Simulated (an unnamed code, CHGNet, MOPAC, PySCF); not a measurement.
How well does each level of theory give the lattice parameter a of zinc-blende AlP?

Reference value: 5.451 Å (measured, static lattice: zero-point anharmonic expansion removed; as tabulated in Mejia-Rodriguez and Trickey (2018), arXiv:1807.09216).

```
level (code)                                value (Å)
---------------------------------------  ------------
PM6 semi-empirical Hartree-Fock (MOPAC)         5.514
CHGNet 0.3.0                                    5.512
PBE (unnamed code)                                      ___
PBEsol-D3(BJ) (unnamed code)                          5.427
LC-ωPBE (unnamed code)                                5.430
MP2 (PySCF)                                       ___
CCSD(T) (PySCF)                          5.465 ± 0.02
```

Problem. Some entries are withheld; supply them.

Solution. 
- PBE (unnamed code), value (Å): 5.508
- MP2 (PySCF), value (Å): 5.441 ± 0.02

Errors against the reference: PM6 semi-empirical Hartree-Fock (MOPAC) +1.16 %, CHGNet 0.3.0 +1.12 %, PBE +1.05 %, PBEsol-D3(BJ) -0.44 %, LC-ωPBE -0.39 %, MP2 -0.18 %, CCSD(T) +0.26 %.

Once the reference is moved by up to 0.10 % (a margin picked here for doubts on the reference and the settings) and values within 0.10 % count as equal, the nearest by central values can be MP2 (-0.18 %) or CCSD(T) (+0.26 %). Their bars of ± 0.02 Å are wider than these errors, so LC-ωPBE and PBEsol-D3(BJ) can't be ruled out as the nearest. By the same margin the farthest can be PM6 semi-empirical Hartree-Fock (MOPAC) (+1.16 %) or CHGNet 0.3.0 (+1.12 %). Within 2 %: PM6 semi-empirical Hartree-Fock (MOPAC), CHGNet 0.3.0, PBE, PBEsol-D3(BJ), LC-ωPBE, MP2, CCSD(T).

A ± on a computed value is a rough bar: the spread of its extrapolation, a floor set from checks against published values, or a statistical error. PM6 semi-empirical Hartree-Fock (MOPAC): the method was fitted mainly to molecules. PM6 semi-empirical Hartree-Fock (MOPAC): the run uses a supercell at the zone centre in place of a k mesh. Cutoffs and k meshes differ between the levels. The unnamed code's density-functional and Hartree–Fock values are scalar-relativistic unless marked +SOC, with PAW data made under PBE.

Machine-learned potentials (CHGNet 0.3.0) are trained on DFT data: a solid inside that data is no test of them.

Differences are worked out from the printed values.
